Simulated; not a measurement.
# AlB− (quartet): from Hartree-Fock to the top rungs at distance B1–Al2 = 2.566 Å, aug-cc-pVDZ, part 2 of 2

Gaussian basis; aug-cc-pVDZ, core rule «outside noble gas», up to 6 orbitals frozen.

## Step 8: CCSDT(Q) on UHF

in.yaml

```yaml
crystal:
  periodic: [false, false, false]
  atoms:
    - {symbol: B, position_ang: [0.000000, 0.000000, 0.000000]}
    - {symbol: Al, position_ang: [0.000000, 0.000000, 2.566000]}
basis:
  gaussian: {orbitals: aug-cc-pVDZ}
total_charge: -1
magnetization: {spin_polarized: true, initial_magnetization: 3}
correlation: {method: ccsdt_q, electrons: outside_noble_gas}
```

Command:

```
> dft run in.yaml --threads 1 --pin off --events-out ev --progress --plain --max-ram 2393MiB
```

Standard output, cut to the lines that bear on the results:

```text
Functional definition: HF
  name "HF"
  cite "Fock, Z. Phys. 61, 126 (1930) doi:10.1007/BF01340294"
  parent pbe
[...]
841 factors; integrals over basis functions are off by at most 1.6e-7 eV
[...]
mean field -7250.74381003 eV, -266.4599202881 hartree, gradient 2.5e-6 eV, S^2 3.771143; 20 other end points of the search recorded, 0 dependent functions left out
determinant -7250.74381003 eV, -266.4599202881 hartree, with singles and doubles -7254.62530531 eV, -266.6025626085 hartree
determinant -7250.65094581 eV, -266.4565075910 hartree, with singles and doubles -7254.65090014 eV, -266.6035032011 hartree
determinant -7250.09496484 eV, -266.4360756668 hartree, with singles and doubles -7253.55055963 eV, -266.5630664332 hartree
determinant -7249.61385499 eV, -266.4183952062 hartree, with singles and doubles -7253.16695826 eV, -266.5489693429 hartree
[...]
determinant -7248.48047610 eV, -266.3767443002 hartree, with singles and doubles -7252.05149786 eV, -266.5079769291 hartree
determinant -7250.74381003 eV, -266.4599202881 hartree, with singles and doubles -7254.63372894 eV, -266.6028721710 hartree
determinant -7250.65094581 eV, -266.4565075910 hartree, with singles and doubles -7254.65269547 eV, -266.6035691785 hartree
6 core orbitals not correlated: weight in the atoms' cores, before any rotation towards them, 1.000 or more for the frozen orbitals, at most 0.000 for the correlated occupied ones
reference -7250.65094581 eV, -266.4565075910 hartree; 5, 2 occupied and 39, 42 virtual orbitals, 841 factors
second order -3.13678658 eV of doubles, -0.00000000 eV of singles
cycle   1  -3.68688773 eV  change   -5.5e-1 eV  update   1.2e-1
[...]
cycle  22  -4.34562978 eV  change   -3.1e-7 eV  update   4.5e-7
perturbative correction -0.03046414 eV, -0.0011195365 hartree
Total energy: -7255.02703974 eV, -266.6173260764 hartree
```

It took 31 s on 1 thread of Arm Neoverse V1, shared host; peak memory 0.3 GiB.

From the report: ⟨S²⟩ of the determinant 3.763 (pure quartet: 3.75); correlation -4.3761 eV; T1 0.044; largest double amplitude 0.09.

## Step 9: CASSCF and MRCISD+Q, 5 electrons in 5 orbitals

in.yaml

```yaml
crystal:
  periodic: [false, false, false]
  atoms:
    - {symbol: B, position_ang: [0.000000, 0.000000, 0.000000]}
    - {symbol: Al, position_ang: [0.000000, 0.000000, 2.566000]}
basis:
  gaussian: {orbitals: aug-cc-pVDZ}
total_charge: -1
magnetization: {spin_polarized: false, initial_magnetization: 3}
correlation: {method: fic_mrcisd_q, electrons: outside_noble_gas, active_space: {window: {electrons: 5, orbitals: 5}}}
```

Same command.

Standard output, cut to the lines that bear on the results:

```text
Functional definition: HF
  name "HF"
  cite "Fock, Z. Phys. 61, 126 (1930) doi:10.1007/BF01340294"
  parent pbe
[...]
503 factors; integrals over basis functions are off by at most 5.0e-4 eV
[...]
mean field -7250.64214008 eV, -266.4561839862 hartree, gradient 9.2e-6 eV, S^2 3.750000; 20 other end points of the search recorded, 0 dependent functions left out
reference -7250.64214008 eV, -266.4561839862 hartree; 11, 8 occupied and 39, 42 virtual orbitals, 503 factors
state -7251.04249166 eV, -266.4708966354 hartree
contracted CI cycle   1: correlation 0.00000000 eV, 0.0000000000 hartree, residual 1.00e1 eV
contracted CI cycle   2: correlation -3.06835983 eV, -0.1127601438 hartree, residual 2.51e0 eV
contracted CI cycle   3: correlation -3.28157007 eV, -0.1205954758 hartree, residual 8.46e-1 eV
[...]
contracted CI cycle   5: correlation -3.30077012 eV, -0.1213010645 hartree, residual 1.72e-1 eV
contracted CI cycle   6: correlation -3.30224813 eV, -0.1213553804 hartree, residual 8.20e-2 eV
contracted CI cycle   7: correlation -3.30253049 eV, -0.1213657570 hartree, residual 3.19e-2 eV
contracted CI cycle   8: correlation -3.30257025 eV, -0.1213672180 hartree, residual 1.17e-2 eV
contracted CI cycle   9: correlation -3.30257529 eV, -0.1213674035 hartree, residual 4.55e-3 eV
contracted CI cycle  10: correlation -3.30257603 eV, -0.1213674307 hartree, residual 1.86e-3 eV
contracted CI cycle  11: correlation -3.30257616 eV, -0.1213674355 hartree, residual 7.61e-4 eV
contracted CI cycle  12: correlation -3.30257619 eV, -0.1213674363 hartree, residual 3.08e-4 eV
state -7251.03599249 eV, -266.4706577953 hartree; corrected -7254.82445335 eV, -266.6098811642 hartree
state -7251.04249166 eV, -266.4708966354 hartree; corrected -7254.84288030 eV, -266.6105583418 hartree
Total energy: -7254.84288030 eV, -266.6105583418 hartree
```

It took 10 s on 1 thread of Arm Neoverse V1, shared host.

From the report: 8 determinants; active occupations 1.95, 1.00, 1.00, 1.00, 0.05.

## Step 10: CASSCF and NEVPT2, 5 electrons in 5 orbitals

in.yaml: that of step 9 with these lines changed.

```diff
@@ -9,2 +9,2 @@
 magnetization: {spin_polarized: false, initial_magnetization: 3}
-correlation: {method: fic_mrcisd_q, electrons: outside_noble_gas, active_space: {window: {electrons: 5, orbitals: 5}}}
+correlation: {method: sc_nevpt2, electrons: outside_noble_gas, active_space: {window: {electrons: 5, orbitals: 5}}}
```

Same command.

Standard output, cut to the lines that bear on the results:

```text
Functional definition: HF
  name "HF"
  cite "Fock, Z. Phys. 61, 126 (1930) doi:10.1007/BF01340294"
  parent pbe
[...]
503 factors; integrals over basis functions are off by at most 5.0e-4 eV
[...]
mean field -7250.64214008 eV, -266.4561839862 hartree, gradient 9.2e-6 eV, S^2 3.750000; 20 other end points of the search recorded, 0 dependent functions left out
reference -7250.64214008 eV, -266.4561839862 hartree; 11, 8 occupied and 39, 42 virtual orbitals, 503 factors
state -7251.04249166 eV, -266.4708966354 hartree
state -7251.04249166 eV, -266.4708966354 hartree; corrected -7253.71863689 eV, -266.5692431585 hartree
state -7251.03599249 eV, -266.4706577953 hartree
state -7251.03599249 eV, -266.4706577953 hartree; corrected -7253.64747687 eV, -266.5666280760 hartree
state -7251.04249166 eV, -266.4708966354 hartree; corrected -7253.71863689 eV, -266.5692431585 hartree
Total energy: -7253.71863689 eV, -266.5692431585 hartree
```

Wall time 9.5 s (1 thread of Arm Neoverse V1, shared host).

From the report: 8 determinants; active occupations 1.95, 1.00, 1.00, 1.00, 0.05.

## Step 11: CASSCF and MRCISD+Q, 7 electrons in 8 orbitals

in.yaml

```yaml
crystal:
  periodic: [false, false, false]
  atoms:
    - {symbol: B, position_ang: [0.000000, 0.000000, 0.000000]}
    - {symbol: Al, position_ang: [0.000000, 0.000000, 2.566000]}
basis:
  gaussian: {orbitals: aug-cc-pVDZ}
total_charge: -1
magnetization: {spin_polarized: false, initial_magnetization: 3}
correlation: {method: fic_mrcisd_q, electrons: outside_noble_gas, active_space: {window: {electrons: 7, orbitals: 8}, shells: [{species: Al, l: s, shell: 3}, {species: Al, l: p, shell: 3}, {species: B, l: s, shell: 2}, {species: B, l: p, shell: 2}]}}
```

The command is unchanged.

Standard output, cut to the lines that bear on the results:

```text
Functional definition: HF
  name "HF"
  cite "Fock, Z. Phys. 61, 126 (1930) doi:10.1007/BF01340294"
  parent pbe
[...]
841 factors; integrals over basis functions are off by at most 1.6e-7 eV
[...]
mean field -7250.64214426 eV, -266.4561841396 hartree, gradient 7.6e-6 eV, S^2 3.750000; 20 other end points of the search recorded, 0 dependent functions left out
reference -7250.64214426 eV, -266.4561841396 hartree; 11, 8 occupied and 39, 42 virtual orbitals, 841 factors
state -7252.33882079 eV, -266.5185358524 hartree
contracted CI cycle   1: correlation 0.00000000 eV, 0.0000000000 hartree, residual 8.85e0 eV
contracted CI cycle   2: correlation -2.34099150 eV, -0.0860298508 hartree, residual 2.04e0 eV
contracted CI cycle   3: correlation -2.45266630 eV, -0.0901338239 hartree, residual 4.87e-1 eV
contracted CI cycle   4: correlation -2.45928300 eV, -0.0903769833 hartree, residual 1.35e-1 eV
contracted CI cycle   5: correlation -2.45982620 eV, -0.0903969456 hartree, residual 4.39e-2 eV
contracted CI cycle   6: correlation -2.45988775 eV, -0.0903992073 hartree, residual 1.51e-2 eV
contracted CI cycle   7: correlation -2.45989480 eV, -0.0903994664 hartree, residual 5.33e-3 eV
contracted CI cycle   8: correlation -2.45989563 eV, -0.0903994970 hartree, residual 1.79e-3 eV
contracted CI cycle   9: correlation -2.45989573 eV, -0.0903995006 hartree, residual 6.29e-4 eV
state -7252.33882079 eV, -266.5185358524 hartree; corrected -7255.03251699 eV, -266.6175273618 hartree
Total energy: -7255.03251699 eV, -266.6175273618 hartree
Checks for a lower state left out: starts, orbital_swaps
```

It took 6 s on 1 thread of Arm Neoverse V1, shared host.

From the report: 400 determinants; active occupations 1.96, 1.90, 1.01, 0.96, 0.96, 0.08, 0.08, 0.05.

## Step 12: CASSCF and NEVPT2, 7 electrons in 8 orbitals

in.yaml

```yaml
crystal:
  periodic: [false, false, false]
  atoms:
    - {symbol: B, position_ang: [0.000000, 0.000000, 0.000000]}
    - {symbol: Al, position_ang: [0.000000, 0.000000, 2.566000]}
basis:
  gaussian: {orbitals: aug-cc-pVDZ}
total_charge: -1
magnetization: {spin_polarized: false, initial_magnetization: 3}
correlation: {method: sc_nevpt2, electrons: outside_noble_gas, active_space: {window: {electrons: 7, orbitals: 8}, shells: [{species: Al, l: s, shell: 3}, {species: Al, l: p, shell: 3}, {species: B, l: s, shell: 2}, {species: B, l: p, shell: 2}]}}
```

Same command.

Standard output, cut to the lines that bear on the results:

```text
Functional definition: HF
  name "HF"
  cite "Fock, Z. Phys. 61, 126 (1930) doi:10.1007/BF01340294"
  parent pbe
[...]
841 factors; integrals over basis functions are off by at most 1.6e-7 eV
[...]
mean field -7250.64214426 eV, -266.4561841396 hartree, gradient 7.6e-6 eV, S^2 3.750000; 20 other end points of the search recorded, 0 dependent functions left out
reference -7250.64214426 eV, -266.4561841396 hartree; 11, 8 occupied and 39, 42 virtual orbitals, 841 factors
state -7252.33882079 eV, -266.5185358524 hartree
state -7252.33882079 eV, -266.5185358524 hartree; corrected -7254.30865125 eV, -266.5909257866 hartree
Total energy: -7254.30865125 eV, -266.5909257866 hartree
Checks for a lower state left out: starts, orbital_swaps
```

Run time: 4.3 s. Hardware: 1 thread of Arm Neoverse V1, shared host.

From the report: 400 determinants; active occupations 1.96, 1.90, 1.01, 0.96, 0.96, 0.08, 0.08, 0.05.

## Step 13: How many determinants matter

Natural occupations of the CASSCF valence state about the gap (report; correlated orbitals 1 to 8): 1.962, 1.904, 1.007, 0.962, 0.962, 0.077, 0.077, 0.049. The count of effectively unpaired electrons, Σ n²(2 − n)², is 3.09; a single determinant of this spin has 3.

## Step 14: All levels against the top one

No level here is safe as a reference; RCCSDT(Q) serves as a yardstick only. Rows without a time come out of other runs: HF, MP2 and CCSD of CCSD(T), CCSDT of CCSDT(Q), CASSCF and MRCISD of the multireference runs.

Differences are taken before rounding.

```csv
method,energy from the lowest RHF (kJ/mol),from RCCSDT(Q) (kJ/mol),time
RHF,0.0,+422.9,
UHF,-9.8,+413.1,1.8 s
RMP2,-307.6,+115.3,
UMP2,-303.5,+119.4,
CISD,-359.3,+63.6,6.5 s
RCCSD,-386.6,+36.3,
UCCSD,-387.0,+35.9,
RCCSD(T),-413.5,+9.4,13 s
UCCSD(T),-413.5,+9.4,8.5 s
BCCD(T),-413.5,+9.4,14 s
RCCSDT,-420.0,+2.8,
UCCSDT,-420.1,+2.7,
RCCSDT(Q),-422.9,0,38 s
UCCSDT(Q),-423.1,-0.2,31 s
CASSCF pair,-38.6,+384.3,
NEVPT2 pair,-296.8,+126.0,9.5 s
MRCISD pair,-358.2,+64.6,
MRCISD+Q pair,-405.3,+17.6,10 s
CASSCF valence,-163.7,+259.2,
NEVPT2 valence,-353.8,+69.1,4.3 s
MRCISD valence,-401.0,+21.8,
MRCISD+Q valence,-423.6,-0.7,6 s
```

Among the levels timed on like hardware and quicker than the yardstick, those that no quicker one beats, quickest first: UHF (1.8 s, +413.1 kJ/mol); NEVPT2 valence (4.3 s, +69.1 kJ/mol); MRCISD+Q valence (6 s, -0.7 kJ/mol); UCCSDT(Q) (31 s, -0.2 kJ/mol).

## Step 15: Results

This closing draws on all 2 parts.

| quantity | value |
| --- | --- |
| RCCSDT(Q) below the RHF energy | -4.3828 eV |
| RMP2 from RCCSDT(Q) | +115.3 kJ/mol |
| UMP2 from RCCSDT(Q) | +119.4 kJ/mol |
| RCCSD from RCCSDT(Q) | +36.3 kJ/mol |
| RCCSD(T) from RCCSDT(Q) | +9.4 kJ/mol |
| UCCSD(T) from RCCSDT(Q) | +9.4 kJ/mol |
| UCCSDT(Q) from RCCSDT(Q) | -0.2 kJ/mol |
| NEVPT2 pair from RCCSDT(Q) | +126.0 kJ/mol |
| MRCISD+Q pair from RCCSDT(Q) | +17.6 kJ/mol |
| NEVPT2 valence from RCCSDT(Q) | +69.1 kJ/mol |
| T1 diagnostic | 0.039 |
| effectively unpaired electrons | 3.09 |

In words: RCCSD(T) misses by +9.4 kJ/mol, 2.2 % of the correlation energy. One determinant dominates. Coupled cluster took another determinant than the lowest Hartree-Fock one. Warnings: coupled cluster took another determinant than the lowest.
